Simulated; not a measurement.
# Al₂H₂ (triplet): correlated methods under varied settings at scale of all distances = 1.138

Aim: run Al₂H₂ (triplet) at one geometry under a spread of methods and options, and see what each costs and gives.

Program: an electronic-structure code, Gaussian basis. Level of theory: the settings change from run to run. These are calculated values, not measurements.

15 further runs of the same task are left out: 13 that didn't finish, 2 set aside as unsound or not needed.

## Step 1: What is computed

The geometry derives from a PBE0/def2-TZVP stationary point (not a proven minimum). All distances are scaled together.

4 atoms, charge 0, spin multiplicity 3.

Atoms are counted from 1 here; the program's logs count them from 0.

Bond lengths: Al1–Al2 2.617 Å, Al1–H3 1.792 Å, Al2–H4 1.792 Å. Angles: Al2–Al1–H3 180.0°, Al1–Al2–H4 180.0°.

## Step 2: CCSD(T) on ROHF/6-31++G**

Input file in.yaml:

```yaml
crystal:
  periodic: [false, false, false]
  atoms:
    - {symbol: Al, position_ang: [0.000000, 0.000000, 1.308707]}
    - {symbol: Al, position_ang: [0.000000, 0.000000, -1.308707]}
    - {symbol: H, position_ang: [0.000000, 0.000000, 3.100537]}
    - {symbol: H, position_ang: [0.000000, 0.000000, -3.100537]}
basis:
  gaussian: {orbitals: "6-31++G**"}
magnetization: {spin_polarized: false, initial_magnetization: 2}
correlation: {method: ccsd_t, electrons: valence}
```

On the command line:

```bash
> dft run in.yaml --threads 1 --pin off --events-out ev --progress --plain --max-ram 2393MiB
```

Log:

```text
Functional definition: HF
  name "HF"
  cite "Fock, Z. Phys. 61, 126 (1930) doi:10.1007/BF01340294"
  parent pbe
  exchange = exact_x
  correlation = 0
472 factors; integrals over basis functions are off by at most 1.7e-3 eV
mean field evaluation 1: about -13192.0554 eV, gradient 7.7e0 eV
mean field evaluation 2: about -13192.0694 eV, gradient 7.8e0 eV
mean field evaluation 4: about -13192.8061 eV, gradient 9.0e-1 eV
mean field evaluation 8: about -13192.8168 eV, gradient 1.1e-1 eV
mean field evaluation 16: about -13192.8630 eV, gradient 4.1e-1 eV
mean field evaluation 32: about -13192.8045 eV, gradient 9.3e-1 eV
mean field evaluation 64: about -13193.2259 eV, gradient 2.7e-1 eV
mean field evaluation 96: about -13192.8136 eV, gradient 4.3e-1 eV
mean field evaluation 128: about -13191.5719 eV, gradient 2.4e0 eV
mean field evaluation 160: about -13190.3794 eV, gradient 3.7e-2 eV
mean field evaluation 192: about -13193.1066 eV, gradient 3.3e0 eV
mean field evaluation 224: about -13191.6391 eV, gradient 1.1e0 eV
mean field evaluation 256: about -13190.3599 eV, gradient 1.1e0 eV
mean field evaluation 288: about -13189.9973 eV, gradient 1.1e-3 eV
mean field evaluation 320: about -13193.2354 eV, gradient 8.0e-2 eV
mean field evaluation 352: about -13191.6553 eV, gradient 1.7e-1 eV
mean field evaluation 384: about -13190.6819 eV, gradient 7.7e-5 eV
mean field evaluation 416: about -13189.9962 eV, gradient 1.7e-1 eV
mean field evaluation 448: about -13190.3794 eV, gradient 2.6e-4 eV
mean field -13193.23552400 eV, -484.8424628109 hartree, gradient 6.0e-7 eV, S^2 2.000000; 16 other end points of the search recorded, 0 dependent functions left out
mean field evaluation 480: about -13193.0977 eV, gradient 2.4e0 eV
mean field evaluation 512: about -13193.3466 eV, gradient 1.4e-1 eV
mean field evaluation 544: about -13193.0315 eV, gradient 1.0e-4 eV
determinant -13193.23552400 eV, -484.8424628109 hartree, with singles and doubles -13196.95164382 eV, -484.9790276953 hartree
determinant -13192.81702560 eV, -484.8270832783 hartree, with singles and doubles -13196.50293401 eV, -484.9625379140 hartree
determinant -13191.65558504 eV, -484.7844011248 hartree, with singles and doubles -13195.22559754 eV, -484.9155966643 hartree
determinant -13190.68189374 eV, -484.7486186296 hartree, with singles and doubles -13194.84613430 eV, -484.9016516477 hartree
determinant -13190.37942306 eV, -484.7375030373 hartree, with singles and doubles -13194.27384074 eV, -484.8806202472 hartree
determinant -13189.99731997 eV, -484.7234610077 hartree, with singles and doubles -13193.53496820 eV, -484.8534671821 hartree
determinant -13193.23552400 eV, -484.8424628109 hartree, with singles and doubles -13196.92511465 eV, -484.9780527661 hartree
determinant -13192.81702560 eV, -484.8270832783 hartree, with singles and doubles -13196.50291054 eV, -484.9625370514 hartree
10 core orbitals not correlated: weight in the atoms' cores, before any rotation towards them, 1.000 or more for the frozen orbitals, at most 0.000 for the correlated occupied ones
reference -13193.23552400 eV, -484.8424628109 hartree; 5, 3 occupied and 43, 45 virtual orbitals, 472 factors
second order -2.81614462 eV of doubles, -0.04250504 eV of singles
cycle   1  -3.68958975 eV  change    8.9e-7 eV  update   2.4e-6
perturbative correction -0.17416838 eV, -0.0064005701 hartree
Total energy: -13197.09928214 eV, -484.9844533034 hartree
```

It took 8.5 s on 1 thread of Arm Neoverse V1, shared host.

From the report: correlation -3.8638 eV; T1 0.032; largest double amplitude 0.10.

## Step 3: BCCD/6-31G

Changes to in.yaml since step 2:

```diff
@@ -8,4 +8,7 @@
 basis:
-  gaussian: {orbitals: "6-31++G**"}
+  gaussian: {orbitals: 6-31G}
 magnetization: {spin_polarized: false, initial_magnetization: 2}
-correlation: {method: ccsd_t, electrons: valence}
+hamiltonian: {xc: {name: PBE0}}
+correlation: {method: bccd, electrons: all, diis_vectors: 12}
+scf: {lower_state_search: full}
+output: {forces: true}
```

Same command.

Log:

```text
Functional definition: PBE0
  name "PBE0"
  cite "Adamo & Barone, J. Chem. Phys. 110, 6158 (1999) doi:10.1063/1.478522"
  cite "Perdew, Burke & Ernzerhof, Phys. Rev. Lett. 77, 3865 (1996) doi:10.1103/PhysRevLett.77.3865"
  parent pbe
  parameter a = 0.25
  parameter kappa = 0.804
  parameter beta = 0.06672455060314922
  exchange = (1 - a)*pbe_x(kappa = kappa, mu = beta*pi^2/3) + a*exact_x
  correlation = pbe_c(beta = beta)
340 factors; integrals over basis functions are off by at most 1.4e-4 eV
mean field evaluation 1: about -13214.3952 eV, gradient 8.1e0 eV
mean field evaluation 2: about -13214.4177 eV, gradient 8.0e0 eV
mean field evaluation 4: about -13215.2854 eV, gradient 2.1e0 eV
mean field evaluation 8: about -13215.3176 eV, gradient 3.8e-2 eV
mean field evaluation 16: about -13215.3176 eV, gradient 1.3e-6 eV
mean field evaluation 32: about -13214.8164 eV, gradient 4.7e-7 eV
mean field evaluation 64: about -13214.8183 eV, gradient 7.5e-2 eV
mean field evaluation 96: about -13211.8371 eV, gradient 2.1e1 eV
mean field evaluation 128: about -13197.9429 eV, gradient 5.8e1 eV
mean field evaluation 160: about -13215.3176 eV, gradient 1.3e-2 eV
mean field evaluation 192: about -13215.3176 eV, gradient 3.4e-6 eV
mean field -13215.31763481 eV, -485.6539654152 hartree, gradient 1.1e-6 eV, S^2 2.000000; 14 other end points of the search recorded, 0 dependent functions left out
mean field evaluation 224: about -13192.6345 eV, gradient 6.6e-1 eV
mean field evaluation 256: about -13192.2988 eV, gradient 3.6e-2 eV
reference -13192.35420621 eV, -484.8100749793 hartree; 15, 13 occupied and 15, 17 virtual orbitals, 340 factors
second order -2.20556993 eV of doubles, -0.23720100 eV of singles
cycle   1  -2.86832641 eV  change   -4.3e-1 eV  update   8.0e-2
cycle   2  -3.11564775 eV  change   -2.5e-1 eV  update   3.7e-2
cycle   3  -3.14740883 eV  change   -3.2e-2 eV  update   1.3e-2
cycle   4  -3.15010441 eV  change   -2.7e-3 eV  update   5.6e-3
cycle   5  -3.14988577 eV  change    2.2e-4 eV  update   2.1e-3
cycle   6  -3.14875784 eV  change    1.1e-3 eV  update   7.6e-4
cycle   7  -3.14840548 eV  change    3.5e-4 eV  update   2.7e-4
cycle   8  -3.14849051 eV  change   -8.5e-5 eV  update   1.0e-4
cycle   9  -3.14845070 eV  change    4.0e-5 eV  update   4.7e-5
cycle  10  -3.14841253 eV  change    3.8e-5 eV  update   2.2e-5
cycle  11  -3.14841450 eV  change   -2.0e-6 eV  update   8.9e-6
cycle  12  -3.14841264 eV  change    1.9e-6 eV  update   3.5e-6
cycle  13  -3.14841026 eV  change    2.4e-6 eV  update   1.1e-6
cycle  14  -3.14841079 eV  change   -5.3e-7 eV  update   3.8e-7
cycle  15  -3.14841057 eV  change    2.3e-7 eV  update   1.4e-7
WARN: the results are in doubt because among natural orbitals full CI differs from the method by -0.091 eV
the calculation of the forces begins
Total energy: -13195.50261677 eV, -484.9257769335 hartree
Atom 0 at     0.000000     0.000000     1.308707 Å, force     0.000000    -0.000000    -0.326671 eV/Å
Atom 1 at     0.000000     0.000000    -1.308707 Å, force     0.000000    -0.000000     0.326671 eV/Å
Atom 2 at     0.000000     0.000000     3.100537 Å, force     0.000000    -0.000000    -1.500213 eV/Å
Atom 3 at     0.000000     0.000000    -3.100537 Å, force    -0.000000    -0.000000     1.500213 eV/Å
Dipole moment:    -0.000000     0.000000     0.000000 e Å
In doubt: among natural orbitals full CI differs from the method by -0.091 eV
```

It took 14 s on 1 thread of Arm Neoverse V1, shared host.

From the report: correlation -3.1484 eV; largest double amplitude 0.12. The program marks this result as in doubt; its last lines say why.

## Step 4: NEVPT4(SD)(8,5)/6-31G

Input file in.yaml:

```yaml
crystal:
  periodic: [false, false, false]
  atoms:
    - {symbol: Al, position_ang: [0.000000, 0.000000, 1.308707]}
    - {symbol: Al, position_ang: [0.000000, 0.000000, -1.308707]}
    - {symbol: H, position_ang: [0.000000, 0.000000, 3.100537]}
    - {symbol: H, position_ang: [0.000000, 0.000000, -3.100537]}
basis:
  gaussian: {orbitals: 6-31G, fitting: {mean_field: def2-universal-jkfit}}
magnetization: {spin_polarized: false, initial_magnetization: 2}
correlation: {method: fic_nevpt4_sd, electrons: outside_noble_gas, active_space: {window: {electrons: 8, orbitals: 5}, states: [{multiplicity: 3, weights: [0.5, 1]}]}}
scf: {lower_state_search: light}
```

Launched as before.

Log:

```text
Functional definition: HF
  name "HF"
  cite "Fock, Z. Phys. 61, 126 (1930) doi:10.1007/BF01340294"
  parent pbe
  exchange = exact_x
  correlation = 0
292 factors; integrals over basis functions are off by at most 1.1e-1 eV
mean field evaluation 1: about -13191.6153 eV, gradient 6.9e0 eV
mean field evaluation 2: about -13192.0864 eV, gradient 1.7e0 eV
mean field evaluation 4: about -13192.1457 eV, gradient 8.1e-2 eV
mean field evaluation 8: about -13192.1919 eV, gradient 4.0e-1 eV
mean field evaluation 16: about -13192.1459 eV, gradient 8.0e-5 eV
mean field evaluation 32: about -13192.3738 eV, gradient 1.6e0 eV
mean field -13192.60541916 eV, -484.8193068848 hartree, gradient 1.2e-6 eV, S^2 2.000000; 9 other end points of the search recorded, 0 dependent functions left out
reference -13192.60541916 eV, -484.8193068848 hartree; 15, 13 occupied and 15, 17 virtual orbitals, 292 factors
state -13192.57176290 eV, -484.8180700404 hartree
state -13187.84312454 eV, -484.6442957855 hartree
state -13192.57176290 eV, -484.8180700404 hartree; corrected -13195.06375612 eV, -484.9096491018 hartree
state -13187.84312454 eV, -484.6442957855 hartree; corrected -13190.87153908 eV, -484.7555879675 hartree
state -13192.03427613 eV, -484.7983177657 hartree
state -13187.88968312 eV, -484.6460067821 hartree
state -13192.03427613 eV, -484.7983177657 hartree; corrected -13194.50336205 eV, -484.8890549998 hartree
state -13187.88968312 eV, -484.6460067821 hartree; corrected -13191.51611942 eV, -484.7792758581 hartree
state -13192.03427613 eV, -484.7983177657 hartree; corrected -13194.50336205 eV, -484.8890549998 hartree
state -13187.88968312 eV, -484.6460067821 hartree; corrected -13191.51611942 eV, -484.7792758581 hartree
the orbitals are reached from a further start. From the first start the search ends at -13189.41933194 eV, -484.7022203393 hartree
WARN: the results are in doubt because another end's mean lies 0.148 eV lower, and its corrected mean 0.243 eV higher
Total energy: -13192.51186697 eV, -484.8158689053 hartree
In doubt: another end's mean lies 0.148 eV lower, and its corrected mean 0.243 eV higher
```

Run time: 1.3 s. Hardware: 1 thread of Arm Neoverse V1, shared host.

From the report: Mind the lines of doubt at the end of the log.

(Part 1 of 2 ends here.)
